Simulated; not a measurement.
With PBE in a plane-wave PAW code, Hf in the hcp (Mg type) structure (P6_3/mmc) relaxes to a = 3.205 Å, c = 5.067 Å. Hf has 12 nearest neighbours from 3.14 Å (anticuboctahedral).

Electronic character: metallic (no gap). Gap from PBE with spin–orbit coupling: none (metallic).

An equation-of-state fit gives a bulk modulus of 107 GPa.

Measured, for comparison: V (Å³/atom) 22.30 [static lattice; 0 K; as given in K. Lejaeghere, V. Van Speybroeck, G. Van Oost et al., Critical reviews in solid state and materials sciences (2013), arXiv:1204.2733] against 22.53; B₀ (GPa) 110 [static lattice; 0 K; as given in Vázquez-Parga, Fernández-Martínez, Viñes, J. Chem. Theory Comput. (2023), doi:10.1021/acs.jctc.3c00612] against 107. The calculation is for a static lattice.

Symmetry was held in the PBE relaxation. No spin polarisation was allowed. Axis ratios of metals converge slowly with the k-mesh, so a and c are less sure than the volume. Spin–orbit coupling is left out wherever it is not named.

Potentials: the earlier of the program's two PAW sets.
